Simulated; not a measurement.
A run. Input:

Input:
```yaml
crystal:
  lattice:
    - [0.0, 2.3837913803, 2.3837913803]
    - [2.3837913803, 0.0, 2.3837913803]
    - [2.3837913803, 2.3837913803, 0.0]
  atoms:
    - { symbol: O, position: [0.0, 0.0, 0.0] }
    - { symbol: Cd, position: [0.5, 0.5, 0.5] }
kpoints:
  mp_grid: { grid: [15, 15, 15] }
  band_path:
    path:
      - [[0.0, 0.0, 0.0], [0.5, 0.0, 0.5], [0.625, 0.25, 0.625]]  # Γ-X-U
      - [[0.375, 0.375, 0.75], [0.0, 0.0, 0.0], [0.5, 0.5, 0.5], [0.5, 0.25, 0.75], [0.5, 0.0, 0.5]]  # K-Γ-L-W-X
    npoints: 18
basis: { xc_grid: 2 }
hamiltonian:
  xc: pbe
  pseudopotentials: { kind: paw }
scf:
  n_extra_bands: 8
  convergence: { dr2_threshold: 0.0000000001 }
  occupations: { method: gaussian, width: 0.05 }
checkpoint: { write: metal.run }
output:
  forces: true
  stress: true
  eigenvalues: true
  cutoff_correction: 700 eV
  dos:
    e_range: [-15.0, 12.0]
    de: 0.05
    nscf_kmesh: { grid: [22, 22, 22] }
    projected: { site_lists: { cell: [Cd, O] } }
```

Output (shortened):

```
Pseudopotential: O, paw, valence charge 6
Pseudopotential: Cd, paw, valence charge 20
Functional definition: PBE
Crystal: 2 atoms, lattice volume = 27.092 Å³
Basis set: ecut = 420 eV, 531 PW (Γ), exchange–correlation on 48×48×48 points (8 copies of the dense FFT grid, shifted against one another)
Bands: 21, of which v1, the nominal top of the filled ones, is band 13 counted from 1 (12 counted from 0)
Symmetry: 48 space group operations
Space group: Fm-3m (ITA 225), of the structure as read, at distance tolerance 3.0e-5 Å
k-points: 120 of 3375
SCF iter   1: F=—  HF=-8821.439983 eV  |F-HF|=—  |Δ(HF+E_count)|=         —  Δρ=1.03e-3  dr2=1.62e-4  ethr=1.77e-3  ⟨swp⟩=5.2  Hψ=10738  notcnv=0  defer=21
preconditioner: auto → none
SCF iter   2: F=—  HF=-8821.440276 eV  |F-HF|=—  |Δ(HF+E_count)|=   2.94e-4  Δρ=3.30e-4  dr2=5.79e-6  ethr=6.22e-7  ⟨swp⟩=3.0  Hψ=4896  notcnv=0  defer=249
SCF iter   3: F=—  HF=-8821.440315 eV  |F-HF|=—  |Δ(HF+E_count)|=   3.84e-5  Δρ=1.57e-4  dr2=1.45e-6  ethr=2.23e-8  ⟨swp⟩=2.3  Hψ=3152  notcnv=0  defer=249
SCF iter   4: F=—  HF=-8821.440318 eV  |F-HF|=—  |Δ(HF+E_count)|=   2.80e-6  Δρ=6.69e-6  dr2=7.10e-9  ethr=5.57e-9  ⟨swp⟩=2.0  Hψ=3197  notcnv=0  defer=249
SCF iter   5: F=—  HF=-8821.440318 eV  |F-HF|=—  |Δ(HF+E_count)|=   6.89e-9  Δρ=2.60e-6  dr2=1.61e-9  ethr=2.73e-11  ⟨swp⟩=2.0  Hψ=3197  notcnv=0  defer=249
SCF iter   6: F=—  HF=-8821.440318 eV  |F-HF|=—  |Δ(HF+E_count)|=  3.27e-10  Δρ=8.15e-7  dr2=1.76e-10  ethr=6.18e-12  ⟨swp⟩=1.6  Hψ=2235  notcnv=0  defer=249
SCF iter   7: F=-8821.440318 eV  HF=-8821.440318 eV  |F-HF|=1.82e-12  |Δ(HF+E_count)|=  3.09e-11  Δρ=4.25e-8  dr2=3.52e-13  ethr=1.00e-12  ⟨swp⟩=7.5  Hψ=9254  notcnv=0
the last iteration of the SCF fills more bands at one k-point than at another …
SCF 1 converged in 7 iterations: F = -8821.440318 eV  dr2 = 3.52e-13
NSCF: frozen V_eff on 110 k-points
NSCF: frozen V_eff on 328 k-points
SCF converged after 7 iterations
Free energy (F): -8821.440318 eV
Harris-Foulkes:  -8821.440318 eV  (|F-HF|=1.82e-12)
Internal energy: -8821.440243 eV  (E = F + TS)
E sigma→0 (E₀):  -8821.440280 eV
Entropy (-TS):   -0.000075 eV (-0.038 meV/atom)
Estimated correction to a cutoff of 700 eV: -0.009077 eV
Fermi energy:    11.896133 eV
--- Per-component energies (eV) ---
  E_band       = -371.818117
  E_kinetic    = 678.668299
  E_local      = -3113.852240  (includes V_loc(G=0)·N_el)
  E_nonlocal   = 83.727440
  E_hartree    = 1436.620599
  E_xc         = -249.867572
  E_vxc        = -314.948550  (∫ρ·V_xc dr)
  E_paw        = -4242.963743  (= ΣΔE_a)
  E_vpaw       = -578.656652  (= ΣTr[D̂ρ^β])
  E_aug_tail   = 0.002373  (compensation charges beyond the density's cutoff)
  E_ewald      = -3413.775400
  E_smearing   = -0.000075  (= −TS)
  E_closure    = 0.000000  (closes the sum)
  Σ components = -8821.440318   (vs F -8821.440318, Δ=0.00e0)
  [band-id]    e_kinetic+e_local+e_nonlocal+2·e_hartree+e_vxc+e_vpaw+e_augmentation_tail = -371.818131   (vs E_band -371.818117, Δ=-1.33e-5)
--- Forces (eV/Å), atoms counted from 1 ---
  atom   1  O      0.00000000     0.00000000     0.00000000
  atom   2  Cd     0.00000000     0.00000000     0.00000000
  max |Σ_I F_I| component: 0.0 eV/Å
--- Stress (GPa, compression-positive) ---
        0.002948       0.000000       0.000000
        0.000000       0.002948       0.000000
        0.000000       0.000000       0.002948
  P = ⅓ Tr σ = 0.0029 GPa (0.029 kbar)
--- Band table (eV; the first three rows and the last of 120) ---
  k-point 0: bands = ["-88.5430", "-49.6314", "-49.6314", "-49.6314", "-5.2034", "5.2149", "5.2149", "5.2149", "5.4922", "5.4922", "10.6471", "10.6471", "10.6471", "11.3535", "26.3315", "28.5819", "28.5819", "28.5819", "29.4070", "29.4070", "29.4070"]
  k-point 1: bands = ["-88.5430", "-49.6320", "-49.6315", "-49.6315", "-5.1754", "5.2005", "5.2246", "5.2246", "5.4632", "5.4632", "10.1021", "10.7024", "10.7024", "11.9618", "25.8043", "27.9257", "28.0883", "28.0883", "29.6503", "29.6503", "30.5905"]
  k-point 2: bands = ["-88.5429", "-49.6336", "-49.6317", "-49.6317", "-5.0950", "5.1516", "5.2250", "5.2250", "5.4124", "5.4124", "9.4135", "10.8562", "10.8562", "12.8443", "24.4553", "27.1523", "27.1523", "27.7226", "30.0305", "30.0305", "32.1721"]
  k-point 119: bands = ["-88.5420", "-49.6407", "-49.6401", "-49.6366", "-4.5284", "5.0275", "5.1203", "5.1707", "5.8249", "5.9823", "8.9855", "9.0949", "10.1715", "17.6029", "20.4980", "20.5217", "22.5347", "29.5213", "30.4470", "36.1830", "36.8852"]
```

Cost: around 7 core-seconds (rough) on shared cores.

The cell was relaxed with PBE under the symmetry of its start. The volume moved by 25 % from the start of the relaxation. The measured gap is 0.84 eV (lower of two indirect gaps; 0 K or low temperature; 100 K; as given in E. Menéndez-Proupin, G. Gutiérrez, E. Palmero et al., Physical Review B (2004), arXiv:cond-mat/0405700), which this level misses. Scalar-relativistic: spin–orbit coupling is off unless named, which matters more the heavier the elements.

Potentials: the later of the program's two PAW sets.

The program is a plane-wave DFT code.
